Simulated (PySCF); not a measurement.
HCl, charge -1, doublet, at the geometry of the source list (a state made from the parent by changing its charge; the spin is typed, not shown lowest) (in this run its highest filled SCF level lies above zero, so its values depend strongly on the basis, on diffuse functions most of all); PySCF with CAMB3LYP/6-31G*.

Here is a job for PySCF.
```python
from pyscf import gto, scf, dft

mol = gto.M(
    atom='''
Cl    0.63810000    0.00000000    0.00000000
H    -0.63810000    0.00000000    0.00000000
''',
    basis='6-31g*',
    charge=-1,
    spin=1,
    verbose=4,
)

mf = dft.UKS(mol)
mf.xc = 'camb3lyp'
mf.level_shift = 0.1
mf.max_cycle = 100
mf.kernel()
```

### Question
Predict the main parts of the log of this PySCF run.

### Answer

```
PySCF version 2.14.0

[INPUT] verbose = 4
[INPUT] num. atoms = 2
[INPUT] num. electrons = 19
[INPUT] charge = -1
[INPUT] spin (= nelec alpha-beta = 2S) = 1
[INPUT] symmetry False subgroup None
[INPUT] Mole.unit = angstrom
[INPUT] Symbol           X                Y                Z      unit          X                Y                Z       unit  Magmom
[INPUT]  1 Cl     0.638100000000   0.000000000000   0.000000000000 AA    1.205834240085   0.000000000000   0.000000000000 Bohr   0.0
[INPUT]  2 H     -0.638100000000   0.000000000000   0.000000000000 AA   -1.205834240085   0.000000000000   0.000000000000 Bohr   0.0

nuclear repulsion = 7.04906173455571
number of shells = 10
number of NR pGTOs = 55
number of NR cGTOs = 20
basis = 6-31g*
ecp = {}

******** <class 'pyscf.dft.uks.UKS'> ********
method = UKS
initial guess = minao
damping factor = 0
level_shift factor = 0.1
DIIS = <class 'pyscf.scf.diis.CDIIS'>
diis_start_cycle = 1
diis_space = 8
diis_damp = 0
SCF conv_tol = 1e-09
SCF conv_tol_grad = None
SCF max_cycles = 100
direct_scf = True
direct_scf_tol = 1e-13
number electrons alpha = 10  beta = 9
XC library pyscf.dft.libxc version 7.1.2
    S. Lehtola, C. Steigemann, M. J. T. Oliveira, and M. A. L. Marques,  SoftwareX 7, 1–5 (2018)
XC functionals = camb3lyp
    T. Yanai, D. P. Tew, and N. C. Handy,  Chem. Phys. Lett. 393, 51 (2004)
radial grids:
    Treutler-Ahlrichs [JCP 102, 346 (1995); DOI:10.1063/1.469408] (M4) radial grids

becke partition: Becke, JCP 88, 2547 (1988); DOI:10.1063/1.454033
pruning grids: <function nwchem_prune>
grids dens level: 3
symmetrized grids: False
atomic radii adjust function: <function treutler_atomic_radii_adjust>
small_rho_cutoff = 0
Set gradient conv threshold to 3.16228e-05
tot grids = 28688
init E= -460.72045261601

cycle= 1 E= -460.630439744752  delta_E= 0.09  |g|= 0.214  |ddm|= 3.54
cycle= 2 E= -460.655081243713  delta_E= -0.0246  |g|= 0.115  |ddm|= 1.16
cycle= 3 E= -460.662359464731  delta_E= -0.00728  |g|= 0.013  |ddm|= 0.207
cycle= 4 E= -460.662487025633  delta_E= -0.000128  |g|= 0.00182  |ddm|= 0.0323
cycle= 5 E= -460.662491310128  delta_E= -4.28e-06  |g|= 0.000492  |ddm|= 0.0134
cycle= 6 E= -460.662491584458  delta_E= -2.74e-07  |g|= 0.000115  |ddm|= 0.0036
cycle= 7 E= -460.66249160754  delta_E= -2.31e-08  |g|= 2.33e-05  |ddm|= 0.000823
cycle= 8 E= -460.662491608749  delta_E= -1.21e-09  |g|= 5.24e-06  |ddm|= 0.000165
cycle= 9 E= -460.662491608813  delta_E= -6.39e-11  |g|= 1.02e-06  |ddm|= 4.21e-05
Extra cycle  E= -460.662491608815  delta_E= -2.16e-12  |g|= 3.65e-07  |ddm|= 8.01e-06
converged SCF energy = -460.662491608815  <S^2> = 0.75098943  2S+1 = 2.0009892
```
